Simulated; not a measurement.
A calculation on zinc-blende CuI returned lattice constant a 6.638 Å, bulk modulus 16.7 GPa, cohesive energy 1.68 eV/atom.

For reference: lattice constant a 6.053 ± 0.003 Å (measured, temperature not stated, not corrected to a static lattice, our sources range from 6.044 to 6.054; as tabulated in arXiv:2305.18931); bulk modulus 36.6 GPa (measured, temperature not stated, no zero-point or thermal correction; as tabulated in Gopakumar et al. (2017), arXiv:1612.07068).

Which level of theory produced these numbers?
A) PBEsol
B) Hartree–Fock
C) HSE06
D) PBE0

B, Hartree–Fock

The others give: PBE0 6.088 Å, 37.4 GPa, 2.51 eV/atom; PBEsol 5.939 Å, 49.4 GPa, 2.94 eV/atom; HSE06 6.094 Å, 36.7 GPa, 2.51 eV/atom.

Unless a cell is named, each level is at its own relaxed cell (Hartree–Fock 36.56, HSE06 28.29, PBE0 28.21, PBEsol 26.19 Å³/atom).

Caveats: Hartree–Fock's cell volume is over a tenth larger than the measured one in the same zinc-blende structure; the method leaves out electron correlation, dispersion included. The program's density-functional and Hartree–Fock values are scalar-relativistic unless marked +SOC, with PAW data made under PBE.
